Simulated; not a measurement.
Ladder of methods for the elastic constant C12 of hcp Zn

Reference value: 34.8 GPa (measured, 0 K, extrapolated to 0 K; zero-point effects included; as tabulated in Galib et al. (2023), arXiv:2209.08184).

Which of these levels comes closest to the reference?
A. r²SCAN
B. PBE
C. LDA

B, PBE

| level (code) | value (GPa) | cell (Å³/atom) | difference (%) |
|---|---|---|---|
| LDA | 58.4 | 13.62 | +68 |
| PBE | 39.0 | 15.24 | +12.1 |
| r²SCAN | 45.0 | 14.47 | +29 |

Of the ranked levels PBE (+12.1 %) comes nearest. Among them LDA (+68 %) misses by most. Of the ranked levels only PBE lands within 20 %. LDA also has the smallest cell of the three, and C12 falls from level to level as the cell grows.

The measured value isn't corrected to a static lattice, so vibrations enter the comparison.  Each level is taken at its own relaxed cell. Cutoffs differ between the levels. The program's density-functional and Hartree–Fock values are scalar-relativistic unless marked +SOC, with PAW data made under PBE.

Differences are worked out from the printed values.
